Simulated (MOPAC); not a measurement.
MOPAC input (PM6):

```
PM6 FORCE THERMO(298,298) PRECISE LET UHF MS=0.5 GEO-OK AUX(PRECISION=9) THREADS=1
C2H6N

C    -0.00764678 1   -0.18508719 1    1.22292678 1
N     0.04479441 1    0.60505553 1    0.00367397 1
C    -0.01859745 1   -0.16940656 1   -1.22508249 1
H     0.83242941 1   -0.89507761 1    1.31620406 1
H     0.04817020 1    0.51159169 1    2.08156491 1
H    -0.94212597 1   -0.76372754 1    1.32498633 1
H     0.82056351 1   -0.87809901 1   -1.33496161 1
H     0.02956425 1    0.53821365 1   -2.07518932 1
H    -0.95399334 1   -0.74674725 1   -1.32617427 1
```

At this geometry the dimethylamino radical is a second-order saddle point in PM6, not a minimum: it has two imaginary modes, 107.75i and 101.13i cm⁻¹. MOPAC still prints "SYSTEM IS A GROUND STATE", and its thermochemistry counts both modes as real, despite the footnote on frequencies below zero.

Output:

```
 *******************************************************************************
 **                                                                           **
 **                              MOPAC v23.2.5                                **
 **                                                                           **
 *******************************************************************************
 ** MOPAC's Digital Object Identifier: https://doi.org/10.5281/zenodo.6511958 **
 **                                                                           **
 ** Please cite the open-source release paper for use of this MOPAC version:  **
 ** J. E. Moussa and J. J. P. Stewart (2026)                                  **
 ** MOPAC: An open-source semiempirical molecular orbital program             **
 ** J. Open Source Softw., 11(119), 8025, https://doi.org/10.21105/joss.08025 **
 *******************************************************************************

                              PM6 CALCULATION RESULTS

 *******************************************************************************
 *  PM6        - The PM6 Hamiltonian to be used
 *  GEO-OK     - OVERRIDE INTERATOMIC DISTANCE AND OTHER SAFETY CHECKS
 *  UHF        - UNRESTRICTED HARTREE-FOCK CALCULATION
 *  MS=        - IN MECI, MAGNETIC COMPONENT OF SPIN =  0.5
 *  LET        - OVERRIDE SOME SAFETY CHECKS
 *  PRECISE    - TIGHTER CRITERIA TO BE USED
 *  FORCE      - FORCE CALCULATION SPECIFIED
 *  AUX        - OUTPUT AUXILIARY INFORMATION
 *  THERMO     - THERMODYNAMIC QUANTITIES TO BE CALCULATED
 *******************************************************************************
PM6 FORCE THERMO(298,298) PRECISE LET UHF MS=0.5 GEO-OK AUX(PRECISION=9) THREADS=1
 C2H6N

   ATOM   CHEMICAL          X               Y               Z
  NUMBER   SYMBOL      (ANGSTROMS)     (ANGSTROMS)     (ANGSTROMS)

     1       C         -0.00764678  *  -0.18508719  *   1.22292678  *
     2       N          0.04479441  *   0.60505553  *   0.00367397  *
     3       C         -0.01859745  *  -0.16940656  *  -1.22508249  *
     4       H          0.83242941  *  -0.89507761  *   1.31620406  *
     5       H          0.04817020  *   0.51159169  *   2.08156491  *
     6       H         -0.94212597  *  -0.76372754  *   1.32498633  *
     7       H          0.82056351  *  -0.87809901  *  -1.33496161  *
     8       H          0.02956425  *   0.53821365  *  -2.07518932  *
     9       H         -0.95399334  *  -0.74674725  *  -1.32617427  *

          CARTESIAN COORDINATES

    NO.       ATOM           X           Y           Z

     1         C         -0.0076     -0.1851      1.2229
     2         N          0.0448      0.6051      0.0037
     3         C         -0.0186     -0.1694     -1.2251
     4         H          0.8324     -0.8951      1.3162
     5         H          0.0482      0.5116      2.0816
     6         H         -0.9421     -0.7637      1.3250
     7         H          0.8206     -0.8781     -1.3350
     8         H          0.0296      0.5382     -2.0752
     9         H         -0.9540     -0.7467     -1.3262

 General Reference for PM6:
 "Optimization of Parameters for Semiempirical Methods V: Modification of NDDO Approximations
 and Application to 70 Elements", J. J. P. Stewart, J. Mol. Mod., 13, 1173-1213 (2007)
 URL: https://link.springer.com/article/10.1007/s00894-007-0233-4
[...]
 FORCE CONSTANT      1.0375

 VIBRATION         17    4B1         ATOM PAIR     ENERGY CONTRIBUTION    RADIAL
 FREQUENCY          2663.28         C 3 -- H 9         +24.6% ( 51.0%)     97.9%
 TRANSITION DIPOLE   0.8864         C 1 -- H 6         +24.6% ( 51.0%)     97.9%
 TRAVEL (Ang.)       0.3187         C 1 -- H 4         +24.6% ( 51.0%)     97.9%
 REDUCED MASS        0.2493         C 3 -- H 7         +24.6% ( 51.0%)     97.9%
 EFFECTIVE MASS      1.4393
 FORCE CONSTANT      1.0417

 VIBRATION         18    5B2         ATOM PAIR     ENERGY CONTRIBUTION    RADIAL
 FREQUENCY          2667.34         C 1 -- H 5         +29.2% ( 55.7%)     99.5%
 TRANSITION DIPOLE   0.4325         C 3 -- H 8         +29.2% ( 55.7%)     99.5%
 TRAVEL (Ang.)       0.3389         C 1 -- H 6         +10.2% ( 32.8%)     88.7%
 REDUCED MASS        0.2201         C 3 -- H 9         +10.2% ( 32.8%)     88.7%
 EFFECTIVE MASS      1.4350         C 3 -- H 7         +10.2% ( 32.8%)     88.7%
 FORCE CONSTANT      0.9225         C 1 -- H 4         +10.2% ( 32.8%)     88.7%

 VIBRATION         19    6A1         ATOM PAIR     ENERGY CONTRIBUTION    RADIAL
 FREQUENCY          2670.37         C 3 -- H 8         +30.3% ( 56.7%)     99.6%
 TRANSITION DIPOLE   0.8377         C 1 -- H 5         +30.3% ( 56.7%)     99.6%
 TRAVEL (Ang.)       0.3325         C 3 -- H 7          +9.6% ( 31.9%)     87.7%
 REDUCED MASS        0.2284         C 1 -- H 4          +9.6% ( 31.9%)     87.7%
 EFFECTIVE MASS      1.4536
 FORCE CONSTANT      0.9597

 VIBRATION         20    6B2         ATOM PAIR     ENERGY CONTRIBUTION    RADIAL
 FREQUENCY          2759.15         C 1 -- H 5         +20.4% ( 43.5%)     96.9%
 TRANSITION DIPOLE   0.6353         C 3 -- H 8         +20.4% ( 43.5%)     96.9%
 TRAVEL (Ang.)       0.3830         C 1 -- H 4         +14.7% ( 36.9%)     95.3%
 REDUCED MASS        0.1666         C 1 -- H 6         +14.7% ( 36.9%)     95.3%
 EFFECTIVE MASS      1.1241         C 3 -- H 7         +14.7% ( 36.9%)     95.3%
 FORCE CONSTANT      0.7474         C 3 -- H 9         +14.7% ( 36.9%)     95.3%

 VIBRATION         21    7A1         ATOM PAIR     ENERGY CONTRIBUTION    RADIAL
 FREQUENCY          2761.76         C 3 -- H 8         +19.3% ( 42.3%)     96.5%
 TRANSITION DIPOLE   0.1253         C 1 -- H 5         +19.3% ( 42.3%)     96.5%
 TRAVEL (Ang.)       0.3844         C 3 -- H 9         +15.3% ( 37.6%)     95.0%
 REDUCED MASS        0.1652         C 1 -- H 6         +15.3% ( 37.6%)     95.0%
 EFFECTIVE MASS      1.1317         C 3 -- H 7         +15.3% ( 37.6%)     95.0%
 FORCE CONSTANT      0.7424         C 1 -- H 4         +15.3% ( 37.6%)     95.0%

      SYMMETRY NUMBER FOR POINT-GROUP C2v =  2

          SYSTEM IS A GROUND STATE

 C2H6N

          MOLECULE IS NOT LINEAR

          THERE ARE 21 GENUINE VIBRATIONS IN THIS SYSTEM
          THIS THERMODYNAMICS CALCULATION IS LIMITED TO
          MOLECULES WHICH HAVE NO INTERNAL ROTATIONS

                    CALCULATED THERMODYNAMIC PROPERTIES
                                          *
   TEMP. (K)   PARTITION FUNCTION   H.O.F.    ENTHALPY  HEAT CAPACITY ENTROPY
                                   KCAL/MOL   CAL/MOLE    CAL/K/MOL  CAL/K/MOL

 298.00  VIB.     0.7763D+01                  1259.9242     8.2735     8.3005
         ROT.     0.7748D+04                   888.2803     2.9808    20.7766
         INT.     0.6015D+05                  2148.2045    11.2543    29.0771
         TRA.     0.2829D+27                  1480.4672     4.9680    37.2737
         TOT.                       26.337    3628.6717    16.2223    66.3508

   *: NOTE: HEATS OF FORMATION ARE RELATIVE TO THE
            ELEMENTS IN THEIR STANDARD STATE AT 298K
              (=  Standard Enthalpy of Formation).

            Hvib:  Zero-point energy is not included.
                   frequencies of less than zero cm-1 are not included.
            Hrot = (3/2)RT
            Htra = (3/2)RT + pV = (5/2)RT

            Heat capacity is Cp, not Cv

          For more information, see: HTTP://OpenMOPAC.net/Manual/thermochemistry.html

           FORCE CONSTANT IN CARTESIAN COORDINATES (Millidynes/A)

    ATOM   CHEMICAL       X               Y               Z
   NUMBER   SYMBOL  FORCE CONSTANT  FORCE CONSTANT  FORCE CONSTANT

      1       C        7.561465        6.339182        5.491380
      2       N        7.965317        6.524870        0.443242
      3       C        6.676883        7.223764        5.491380
      4       H        1.272863        1.182814        2.762803
      5       H        1.138231        3.689001        0.521108
      6       H        1.272877        1.182831        2.762772
      7       H        0.747867        1.707811        2.762802
      8       H        4.073118        0.754114        0.521108
      9       H        0.747875        1.707832        2.762773

 **********************
 *                    *
 * JOB ENDED NORMALLY *
 *                    *
 **********************

 == MOPAC DONE ==
```
